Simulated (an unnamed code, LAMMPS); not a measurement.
## Bulk modulus B0 of bcc Cs: levels of theory against measurement

Reference value: 2.1 GPa (measured, corrected for temperature and zero-point phonon effects, sources range from 2.1 to 2.3; as tabulated in Levämäki et al. (2014), arXiv:1402.3671).

```tsv
level (code)	value (GPa)	cell (Å³/atom)	error (%)
Lennard-Jones uff-vdw (LAMMPS)	0.3	61.47	-86
LDA (unnamed code)	2.4	95.85	+14.3
PBE (unnamed code)	2.0	116.96	-4.8
PBE+SOC (unnamed code)	2.0	116.84	-4.8
PBEsol (unnamed code)	2.1	108.64	0.0
RPBE (unnamed code)	1.7	131.68	-19.0
rVV10 (unnamed code)	2.5	100.19	+19.0
r²SCAN+rVV10 (unnamed code)	2.0	117.38	-4.8
HSE06 (unnamed code)	1.9	121.87	-9.5
```

Leaving aside Lennard-Jones uff-vdw, which is no full model of a metal: Nearest, and too close to rank with a margin of 11.1 % (twice that across the reference) picked here for doubts on the reference and the settings: PBEsol (0.0 %), PBE (-4.8 %), PBE+SOC (-4.8 %), r²SCAN+rVV10 (-4.8 %), HSE06 (-9.5 %). Farthest off: RPBE (-19.0 %), rVV10 (+19.0 %) and LDA (+14.3 %). The gap between rVV10 and LDA comes from rounding: unrounded, they give 2.46 and 2.44 GPa.

Lennard-Jones uff-vdw: this is a force field's van der Waals term alone, without bonds or charges. Lennard-Jones uff-vdw: pair potentials favour close packing, so symmetry can be all that holds this lattice. RPBE: the cell is the largest here, over a tenth larger than PBE's in the same bcc phase, and the lattice is the softest of the density-functional rows. Each level is taken at its own relaxed cell. Cutoffs and k meshes differ between the levels. The unnamed code's density-functional and Hartree–Fock values are scalar-relativistic unless marked +SOC, with PAW data made under PBE.

Differences are worked out from the printed values.

The unnamed code is a quantum-chemistry and plane-wave program.
